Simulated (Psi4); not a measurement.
**PBE0/6-31G(d) (spherical functions) run of C4H8 (cis-2-butene)**

Aim: the vertical ionisation energy of C4H8 (cis-2-butene) at PBE0/6-31G* (spherical functions), from 2 runs. 

The results are computed with Psi4 1.11.

1 further run of the same task is left out (set aside as unsound or not needed). Runs told in other sessions of the task aren't counted.

**Measured values to compare with.**

NIST CCCBDB quotes, for the gas: dipole moment 0.26 D.

How close the calculation comes is told below.

### 1 The molecule

C4H8 has 12 atoms, charge 0, and is taken as a singlet. As SMILES, `C/C=C\C`. The coordinates come from a PBE0-D4/def2-TZVP relaxation.

Bond lengths: C1–C2 1.491 Å, C2–C3 1.330 Å, C3–C4 1.491 Å, C1–H5 1.095 Å, C1–H6 1.095 Å, C1–H7 1.090 Å, C2–H8 1.088 Å, C3–H9 1.088 Å, C4–H10 1.095 Å, C4–H11 1.090 Å, C4–H12 1.095 Å. Some angles: C1–C2–C3 127.6°, C2–C3–C4 127.6°, C1–C2–H8 115.2°, C3–C2–H8 117.2°, C2–C1–H5 110.7°, C2–C1–H6 110.7°, C2–C1–H7 112.9°, C2–C3–H9 117.2°, C4–C3–H9 115.2°, C3–C4–H10 110.7°.

### 2 Energy and forces at PBE0/6-31G(d) (spherical functions)

c4h8.xyz reads:

```xyz
12
C4H8
C     -1.021990     1.259800    -0.102080
C     -0.674530     0.097590     0.764880
C      0.275700    -0.810920     0.562050
C      1.227960    -0.891580    -0.582400
H     -2.064420     1.199680    -0.431230
H     -0.924520     2.199130     0.451770
H     -0.394570     1.329310    -0.990670
H     -1.277230    -0.006670     1.664540
H      0.382190    -1.593540     1.310170
H      1.119850    -1.844880    -1.109860
H      1.088360    -0.090460    -1.308280
H      2.263210    -0.847470    -0.228900
```

c4h8.py reads:

```python
import psi4

psi4.set_memory(2200000000)
psi4.set_num_threads(1)
psi4.set_output_file('output.dat', False)

with open('c4h8.xyz') as f:
    atoms = ''.join(f.readlines()[2:])
molecule = psi4.geometry('0 1\n' + atoms + 'symmetry c1')

psi4.set_options({
    'basis': '6-31G*',
    'puream': True,
    'e_convergence': 1e-09,
    'd_convergence': 1e-08,
    'scf_type': 'pk',
    'dft_radial_points': 99,
    'dft_spherical_points': 590,
})

energy_value = psi4.gradient('pbe0', molecule=molecule)
print('gradient / Eh bohr^-1')
print(energy_value.np.round(6))
```

The run is started by

```
$ python c4h8.py
```

output.dat:

```text
[...]
  Running in c1 symmetry.
[...]
  Nuclear repulsion =  117.996749127981772
[...]
  Multiplicity = 1
[...]
  Nalpha       = 16
  Nbeta        = 16
[...]
    Number of basis functions: 72
[...]
   @RKS iter   1:  -156.72336336734296   -3.53754e-01   1.00613e-02 ADIIS/DIIS
[...]
   @RKS iter  10:  -157.01731478779405   -6.70752e-12   8.57278e-09 DIIS
[...]
    Orbital Energies [Eh]
    ---------------------
    Doubly Occupied:
       1A    -10.218180     2A    -10.217329     3A    -10.212754
       4A    -10.212731     5A     -0.815929     6A     -0.740716
       7A     -0.669572     8A     -0.535705     9A     -0.488019
      10A     -0.425338    11A     -0.422194    12A     -0.408561
      13A     -0.391173    14A     -0.366786    15A     -0.336820
      16A     -0.244470
[...]
  @RKS Final Energy:  -157.01731478779405
   => Energetics <=
    Nuclear Repulsion Energy =            117.9967491279817722
    One-Electron Energy =                -443.3184409902135030
    Two-Electron Energy =                 186.9142034989295666
    DFT Exchange-Correlation Energy =     -18.6098264244918923
    Empirical Dispersion Energy =           0.0000000000000000
    VV10 Nonlocal Energy =                  0.0000000000000000
    Total Energy =                       -157.0173147877940494
[...]
 Multipole Moments:
 ------------------------------------------------------------------------------------
     Multipole            Electronic (a.u.)      Nuclear  (a.u.)        Total (a.u.)
 ------------------------------------------------------------------------------------
 L = 1.  Multiply by 2.5417464519 to convert [e a0] to [Debye]
 Dipole X            :         -0.4468193            0.4644041            0.0175848
 Dipole Y            :         -0.7993379            0.8309975            0.0316596
 Dipole Z            :          1.4875531           -1.5469917           -0.0594386
 Magnitude           :                                                    0.0696025
[...]
  -Total Gradient:
     Atom            X                  Y                   Z
    ------   -----------------  -----------------  -----------------
       1        0.000815750280    -0.000649539127    -0.000357145150
       2        0.003441490767    -0.002651651617    -0.001445233771
       3       -0.002954516374     0.003506787992    -0.000069263722
       4       -0.000727807698     0.000821635427    -0.000001006761
       5        0.001998478169    -0.000125146755     0.000886302594
       6       -0.000177336370    -0.002031149412    -0.000795534660
       7       -0.001093233051    -0.000326758810     0.001792963027
       8        0.001313298255    -0.000245983525    -0.001426008361
       9       -0.000587822584     0.001548192673    -0.001031611931
      10        0.000023453884     0.001735920023     0.001295685664
      11        0.000085976183    -0.001439356084     0.001517823057
      12       -0.002138122318    -0.000143650610    -0.000365668098
[...]
```

The script printed:

```text
gradient / Eh bohr^-1
[[ 8.160e-04 -6.500e-04 -3.570e-04]
 [ 3.441e-03 -2.652e-03 -1.445e-03]
 [-2.955e-03  3.507e-03 -6.900e-05]
 [-7.280e-04  8.220e-04 -1.000e-06]
 [ 1.998e-03 -1.250e-04  8.860e-04]
 [-1.770e-04 -2.031e-03 -7.960e-04]
 [-1.093e-03 -3.270e-04  1.793e-03]
 [ 1.313e-03 -2.460e-04 -1.426e-03]
 [-5.880e-04  1.548e-03 -1.032e-03]
 [ 2.300e-05  1.736e-03  1.296e-03]
 [ 8.600e-05 -1.439e-03  1.518e-03]
 [-2.138e-03 -1.440e-04 -3.660e-04]]
```

Run time: 18 s. Hardware: 1 thread of Intel Xeon 6975P-C (Granite Rapids), shared host; peak memory 1.5 GiB.

### 3 The doublet cation

calc.py reads:

```python
import psi4

psi4.set_memory(2200000000)
psi4.set_num_threads(1)
psi4.core.set_output_file('output.dat', False)

geom = psi4.geometry("""
1 2
C     -1.021990     1.259800    -0.102080
C     -0.674530     0.097590     0.764880
C      0.275700    -0.810920     0.562050
C      1.227960    -0.891580    -0.582400
H     -2.064420     1.199680    -0.431230
H     -0.924520     2.199130     0.451770
H     -0.394570     1.329310    -0.990670
H     -1.277230    -0.006670     1.664540
H      0.382190    -1.593540     1.310170
H      1.119850    -1.844880    -1.109860
H      1.088360    -0.090460    -1.308280
H      2.263210    -0.847470    -0.228900
units angstrom
symmetry c1
""")

psi4.set_options({
    'basis': '6-31G*',
    'reference': 'uks',
    'puream': True,
    'e_convergence': 1e-09,
    'd_convergence': 1e-08,
    'scf_type': 'pk',
    'dft_radial_points': 99,
    'dft_spherical_points': 590,
    'maxiter': 100,
})

result, w = psi4.gradient("PBE0", molecule=geom, return_wfn=True)
psi4.oeprop(w, "MULLIKEN_CHARGES", "DIPOLE", "MAYER_INDICES", title="PBE0")
print('gradient / Eh bohr^-1')
print(result.np.round(6))
print(f'energy = {w.energy():.10f} Eh')
```

The run is started by

```
$ python calc.py
```

output.dat:

```text
[...]
  Running in c1 symmetry.
[...]
  Nuclear repulsion =  117.996749127981772
[...]
  Multiplicity = 2
[...]
  Nalpha       = 16
  Nbeta        = 15
[...]
    Number of basis functions: 72
[...]
   @UKS iter   1:  -156.53135640674523   -1.61747e-01   7.64646e-03 ADIIS/DIIS
[...]
   @UKS iter  11:  -156.68878096936720   -5.79803e-12   5.46722e-09 DIIS
[...]
   @S^2 Observed:                7.522628364E-01
[...]
    Orbital Energies [Eh]
    ---------------------
    Alpha Occupied:
       1A    -10.527017     2A    -10.526151     3A    -10.435724
       4A    -10.435701     5A     -1.106944     6A     -0.981612
       7A     -0.923474     8A     -0.787157     9A     -0.750470
      10A     -0.673204    11A     -0.672369    12A     -0.634986
      13A     -0.618630    14A     -0.606778    15A     -0.579518
      16A     -0.539271
    Alpha Virtual:
      17A     -0.248059    18A     -0.090613    19A     -0.068033
      20A     -0.030214    21A     -0.015458    22A     -0.014348
      23A     -0.008337    24A     -0.000292    25A      0.007979
[...]
  @UKS Final Energy:  -156.68878096936720
   => Energetics <=
    Nuclear Repulsion Energy =            117.9967491279817722
    One-Electron Energy =                -435.3243471265218432
    Two-Electron Energy =                 179.0039548079382712
    DFT Exchange-Correlation Energy =     -18.3651377787654084
    Empirical Dispersion Energy =           0.0000000000000000
    VV10 Nonlocal Energy =                  0.0000000000000000
    Total Energy =                       -156.6887809693672011
  UHF NO Occupations:
  HONO-2 :   14  A 1.9997093
  HONO-1 :   15  A 1.9996993
[...]
  -Total Gradient:
     Atom            X                  Y                   Z
    ------   -----------------  -----------------  -----------------
       1       -0.017472824117     0.018852583538     0.001083103490
       2        0.073002423253    -0.079926124680    -0.004063317498
       3       -0.080356042103     0.066748020804     0.028683906423
       4        0.019030811523    -0.015982312572    -0.006641360920
       5        0.006695250889     0.000092440337    -0.003672973760
       6        0.003397014815    -0.002798603471    -0.006236320673
       7       -0.000248452864    -0.000339314638     0.000750392701
       8        0.001604540751     0.000067177707    -0.002161332975
       9       -0.000446426703     0.002007701658    -0.001732886766
      10       -0.000865820954     0.007276854779    -0.002089793961
      11       -0.000182193765    -0.000408422454     0.000701353038
      12       -0.004158606567     0.004409415175    -0.004619681884
[...]
 Multipole Moments:
 ------------------------------------------------------------------------------------
     Multipole            Electronic (a.u.)      Nuclear  (a.u.)        Total (a.u.)
 ------------------------------------------------------------------------------------
 L = 1.  Multiply by 2.5417464519 to convert [e a0] to [Debye]
 Dipole X            :         -0.5544097            0.4644041           -0.0900056
 Dipole Y            :         -0.9916188            0.8309975           -0.1606213
 Dipole Z            :          1.8446730           -1.5469917            0.2976813
 Magnitude           :                                                    0.3500205
[...]
  Mulliken Charges: (a.u.)
   Center  Symbol    Alpha    Beta     Spin     Total
       1     C     3.30727  3.32112 -0.01384 -0.62839
       2     C     3.23339  2.77316  0.46022 -0.00655
       3     C     3.23338  2.77317  0.46021 -0.00655
       4     C     3.30727  3.32111 -0.01384 -0.62838
       5     H     0.37072  0.33165  0.03907  0.29762
       6     H     0.37069  0.33178  0.03892  0.29753
       7     H     0.37446  0.37572 -0.00126  0.24981
       8     H     0.34347  0.36656 -0.02310  0.28997
       9     H     0.34347  0.36656 -0.02310  0.28997
      10     H     0.37071  0.33171  0.03900  0.29758
      11     H     0.37446  0.37573 -0.00126  0.24981
[...]
```

On the terminal:

```text
gradient / Eh bohr^-1
[[-1.7473e-02  1.8853e-02  1.0830e-03]
 [ 7.3002e-02 -7.9926e-02 -4.0630e-03]
 [-8.0356e-02  6.6748e-02  2.8684e-02]
 [ 1.9031e-02 -1.5982e-02 -6.6410e-03]
 [ 6.6950e-03  9.2000e-05 -3.6730e-03]
 [ 3.3970e-03 -2.7990e-03 -6.2360e-03]
 [-2.4800e-04 -3.3900e-04  7.5000e-04]
 [ 1.6050e-03  6.7000e-05 -2.1610e-03]
 [-4.4600e-04  2.0080e-03 -1.7330e-03]
 [-8.6600e-04  7.2770e-03 -2.0900e-03]
 [-1.8200e-04 -4.0800e-04  7.0100e-04]
 [-4.1590e-03  4.4090e-03 -4.6200e-03]]
energy = -156.6887809694 Eh
```

Run time: 26 s. Hardware: 1 thread of Intel Xeon 6975P-C (Granite Rapids), shared host; peak memory 1.5 GiB.

### 4 Summary of results

Level: PBE0/6-31G* (spherical functions).

| quantity | value |
| --- | --- |
| singlet C4H8: total energy | -157.01731 Eh |
| singlet C4H8: dipole moment | 0.18 D |
| singlet C4H8: HOMO energy | -6.65 eV |
| singlet C4H8: LUMO energy | 1.25 eV |
| singlet C4H8: HOMO–LUMO gap | 7.91 eV |
| singlet C4H8: largest force on an atom | 0.236 eV/Å |
| doublet cation: total energy | -156.68878 Eh |
| doublet cation: HOMO energy (highest over α and β) | -14.67 eV |
| doublet cation: LUMO energy (lowest over α and β) | -11.17 eV |
| doublet cation: ⟨S²⟩ | 0.752 |
| doublet cation: largest force on an atom | 5.570 eV/Å |
| vertical ionisation energy (to the doublet cation) | 8.940 eV |

**Reading.** Removing an electron at fixed nuclei costs 8.94 eV (863 kJ/mol). −ε(HOMO) before ionisation, 6.65 eV, is 2.29 eV below this ionisation energy. At PBE0/6-31G*: Experiment gives 0.26 D for the dipole moment (NIST CCCBDB), so the computed value is 0.08 D (32 %) too low.
